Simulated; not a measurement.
# SiH₂O (singlet): from Hartree-Fock to the top rungs at a displaced geometry (v2), cc-pVDZ

Aim: climb from Hartree-Fock through coupled cluster for SiH₂O (singlet) at one geometry and basis, and see what each rung misses.

The runs use an electronic-structure code, Gaussian basis; cc-pVDZ, core rule «outside noble gas», up to 6 orbitals frozen.

Plan: UHF; CCSD(T) on RHF; BCCD(T) on RHF; CISD; CCSDT(Q) on RHF.

23 further runs of the same task are left out: 8 for a known fault of the program, 7 that didn't finish, 8 set aside as unsound or not needed.

## Step 1: The system

The geometry is a PBE0/def2-TZVP stationary point (not a proven minimum) with its atoms shifted at random (size 0.100 Å).

4 atoms, charge 0, spin multiplicity 1.

Atoms are counted from 1 here; the program's logs count them from 0.

Bond lengths: Si1–O2 1.513 Å, Si1–H3 1.470 Å, Si1–H4 1.564 Å. Angles: O2–Si1–H3 123.6°, O2–Si1–H4 123.1°, H3–Si1–H4 112.2°.

In the tables R marks a restricted determinant and U an unrestricted one; energies count from the table's Hartree-Fock row.

## Step 2: UHF

Input file in.yaml:

```yaml
crystal:
  periodic: [false, false, false]
  atoms:
    - {symbol: Si, position_ang: [0.059262, -0.000646, 0.485123]}
    - {symbol: O, position_ang: [-0.105612, 0.007728, -1.019082]}
    - {symbol: H, position_ang: [-0.028992, 1.206213, 1.320226]}
    - {symbol: H, position_ang: [0.054117, -1.310875, 1.338440]}
basis:
  gaussian: {orbitals: cc-pVDZ}
magnetization: {spin_polarized: true, initial_magnetization: 0}
hamiltonian: {xc: hf}
output: {orbitals: {seedname: orbitals}}
```

Started as:

```bash
$ dft run in.yaml --threads 1 --pin off --events-out ev --progress --plain --max-ram 2393MiB
```

Log:

```text
Functional definition: HF
  name "HF"
  cite "Fock, Z. Phys. 61, 126 (1930) doi:10.1007/BF01340294"
  parent pbe
  exchange = exact_x
  correlation = 0
397 factors; integrals over basis functions are off by at most 1.3e-3 eV
mean field evaluation 1: about -9925.6822 eV, gradient 3.1e1 eV
mean field evaluation 2: about -9925.7130 eV, gradient 3.1e1 eV
mean field evaluation 4: about -9930.0028 eV, gradient 1.6e0 eV
mean field evaluation 8: about -9930.0387 eV, gradient 1.6e-1 eV
mean field evaluation 16: about -9929.6178 eV, gradient 3.0e0 eV
mean field evaluation 32: about -9928.1782 eV, gradient 1.1e1 eV
mean field -9930.03940385 eV, -364.9222172689 hartree, gradient 1.7e-5 eV, S^2 0.000000; 0 other end points of the search recorded, 0 dependent functions left out
reference -9930.03940385 eV, -364.9222172689 hartree; 12, 12 occupied and 30, 30 virtual orbitals, 397 factors
Total energy: -9930.03940385 eV, -364.9222172689 hartree
```

Run time: 0.54 s. Hardware: 1 thread of Intel Xeon Platinum 8259CL at 2.50GHz, shared host.

From the report: ⟨S²⟩ of the determinant 0.000 (pure singlet: 0.00).

The unrestricted search falls back on the restricted solution.

## Step 3: CCSD(T) on RHF

in.yaml: that of step 2 with these lines changed.

```diff
@@ -9,4 +9,3 @@
   gaussian: {orbitals: cc-pVDZ}
-magnetization: {spin_polarized: true, initial_magnetization: 0}
-hamiltonian: {xc: hf}
-output: {orbitals: {seedname: orbitals}}
+magnetization: {spin_polarized: false}
+correlation: {method: ccsd_t, electrons: outside_noble_gas}
```

Same command.

Log (excerpt; [...] marks lines left out):

```text
Functional definition: HF
  name "HF"
  cite "Fock, Z. Phys. 61, 126 (1930) doi:10.1007/BF01340294"
  parent pbe
[...]
397 factors; integrals over basis functions are off by at most 1.3e-3 eV
[...]
mean field -9930.03940385 eV, -364.9222172689 hartree, gradient 3.6e-6 eV, S^2 0.000000; 0 other end points of the search recorded, 0 dependent functions left out
6 core orbitals not correlated: weight in the atoms' cores, before any rotation towards them, 1.000 or more for the frozen orbitals, at most 0.000 for the correlated occupied ones
reference -9930.03940385 eV, -364.9222172689 hartree; 6, 6 occupied and 30, 30 virtual orbitals, 397 factors
second order -7.90990015 eV of doubles, -0.00000000 eV of singles
cycle   1  -7.86012248 eV  change    5.0e-2 eV  update   1.2e-1
[...]
cycle  11  -8.30182775 eV  change   -3.8e-6 eV  update   6.8e-6
perturbative correction -0.26808315 eV, -0.0098518740 hartree
Total energy: -9938.60931475 eV, -365.2371556856 hartree
```

Wall time 0.54 s (1 thread of Intel Xeon Platinum 8259CL at 2.50GHz, shared host).

From the report: correlation -8.5699 eV; T1 0.025; largest double amplitude 0.09.

## Step 4: BCCD(T) on RHF

in.yaml: that of step 3 with these lines changed.

```diff
@@ -10,2 +10,2 @@
 magnetization: {spin_polarized: false}
-correlation: {method: ccsd_t, electrons: outside_noble_gas}
+correlation: {method: bccd_t, electrons: outside_noble_gas}
```

Launched as before.

Log (excerpt; [...] marks lines left out):

```text
Functional definition: HF
  name "HF"
  cite "Fock, Z. Phys. 61, 126 (1930) doi:10.1007/BF01340294"
  parent pbe
[...]
397 factors; integrals over basis functions are off by at most 1.3e-3 eV
[...]
mean field -9930.03940385 eV, -364.9222172689 hartree, gradient 3.6e-6 eV, S^2 0.000000; 0 other end points of the search recorded, 0 dependent functions left out
6 core orbitals not correlated: weight in the atoms' cores, before any rotation towards them, 1.000 or more for the frozen orbitals, at most 0.000 for the correlated occupied ones
reference -9930.03940385 eV, -364.9222172689 hartree; 6, 6 occupied and 30, 30 virtual orbitals, 397 factors
second order -7.90990015 eV of doubles, -0.00000000 eV of singles
cycle   1  -7.83641609 eV  change    7.3e-2 eV  update   1.2e-1
[...]
cycle  11  -8.25967621 eV  change    2.2e-6 eV  update   6.4e-6
perturbative correction -0.31182237 eV, -0.0114592608 hartree
Total energy: -9938.61090243 eV, -365.2372140317 hartree
```

Run time: 0.78 s. Hardware: 1 thread of Intel Xeon Platinum 8259CL at 2.50GHz, shared host.

From the report: correlation -8.5715 eV; largest double amplitude 0.09.

## Step 5: CISD

in.yaml: that of step 4 with these lines changed.

```diff
@@ -9,3 +9,2 @@
   gaussian: {orbitals: cc-pVDZ}
-magnetization: {spin_polarized: false}
-correlation: {method: bccd_t, electrons: outside_noble_gas}
+correlation: {active_space: {ras: {orbitals: [6, 0, 30], electrons: 12, max_holes: 2, max_particles: 2}, fixed_orbitals: true}}
```

Launched as before.

Log:

```text
Functional definition: HF
  name "HF"
  cite "Fock, Z. Phys. 61, 126 (1930) doi:10.1007/BF01340294"
  parent pbe
  exchange = exact_x
  correlation = 0
397 factors; integrals over basis functions are off by at most 1.3e-3 eV
mean field evaluation 1: about -9925.7221 eV, gradient 4.4e1 eV
mean field evaluation 2: about -9925.7256 eV, gradient 4.4e1 eV
mean field evaluation 4: about -9930.0100 eV, gradient 2.3e0 eV
mean field evaluation 8: about -9930.0387 eV, gradient 2.3e-1 eV
mean field -9930.03940385 eV, -364.9222172689 hartree, gradient 3.6e-6 eV, S^2 0.000000; 0 other end points of the search recorded, 0 dependent functions left out
reference -9930.03940385 eV, -364.9222172689 hartree; 12, 12 occupied and 30, 30 virtual orbitals, 397 factors
state -9937.66948255 eV, -365.2026174894 hartree
Total energy: -9937.66948255 eV, -365.2026174894 hartree
```

It took 1.1 s on 1 thread of Intel Xeon Platinum 8259CL at 2.50GHz, shared host.

From the report: 45,811 determinants.

## Step 6: CCSDT(Q) on RHF

in.yaml: that of step 5 with these lines changed.

```diff
@@ -9,2 +9,3 @@
   gaussian: {orbitals: cc-pVDZ}
-correlation: {active_space: {ras: {orbitals: [6, 0, 30], electrons: 12, max_holes: 2, max_particles: 2}, fixed_orbitals: true}}
+magnetization: {spin_polarized: false}
+correlation: {method: ccsdt_q, electrons: outside_noble_gas}
```

Same command.

Log (excerpt; [...] marks lines left out):

```text
Functional definition: HF
  name "HF"
  cite "Fock, Z. Phys. 61, 126 (1930) doi:10.1007/BF01340294"
  parent pbe
[...]
753 factors; integrals over basis functions are off by at most 1.9e-7 eV
[...]
mean field -9930.03952684 eV, -364.9222217887 hartree, gradient 3.7e-6 eV, S^2 0.000000; 0 other end points of the search recorded, 0 dependent functions left out
6 core orbitals not correlated: weight in the atoms' cores, before any rotation towards them, 1.000 or more for the frozen orbitals, at most 0.000 for the correlated occupied ones
reference -9930.03952684 eV, -364.9222217887 hartree; 6, 6 occupied and 30, 30 virtual orbitals, 753 factors
second order -7.90993951 eV of doubles, -0.00000000 eV of singles
cycle   1  -7.86012257 eV  change    5.0e-2 eV  update   1.3e-1
[...]
cycle  16  -8.59147672 eV  change    6.8e-7 eV  update   1.1e-6
perturbative correction -0.03591840 eV, -0.0013199768 hartree
Total energy: -9938.66692196 eV, -365.2392727115 hartree
```

Run time: 9.5 s. Hardware: 1 thread of Intel Xeon Platinum 8259CL at 2.50GHz, shared host; peak memory 0.25 GiB.

From the report: correlation -8.6274 eV; T1 0.025; largest double amplitude 0.11.

## Step 7: Misses and costs

The yardstick is RCCSDT(Q), where the cluster series has nearly closed. Rows without a time come out of other runs: HF, MP2 and CCSD of CCSD(T), CCSDT of CCSDT(Q).

```
   method  energy from the lowest RHF (meV)  from RCCSDT(Q) (meV)    time
      RHF                               0.0               +8627.5        
     RMP2                           -7909.9                +717.6        
     CISD                           -7630.1                +997.4   1.1 s
    RCCSD                           -8301.8                +325.7        
 RCCSD(T)                           -8569.9                 +57.6  0.54 s
  BCCD(T)                           -8571.5                 +56.0  0.78 s
   RCCSDT                           -8591.6                 +35.9        
RCCSDT(Q)                           -8627.5                     0   9.5 s
```

## Step 8: Results

```
                         quantity       value
   RCCSDT(Q) below the RHF energy  -8.6275 eV
              RMP2 from RCCSDT(Q)  +717.6 meV
             RCCSD from RCCSDT(Q)  +325.7 meV
          RCCSD(T) from RCCSDT(Q)   +57.6 meV
levels within 1 kcal/mol (43 meV)      RCCSDT
                    T1 diagnostic       0.025
```

**Reading.** RCCSD(T) lands +57.6 meV from the yardstick (0.7 % of the correlation energy). These misses are within one basis, not against nature.
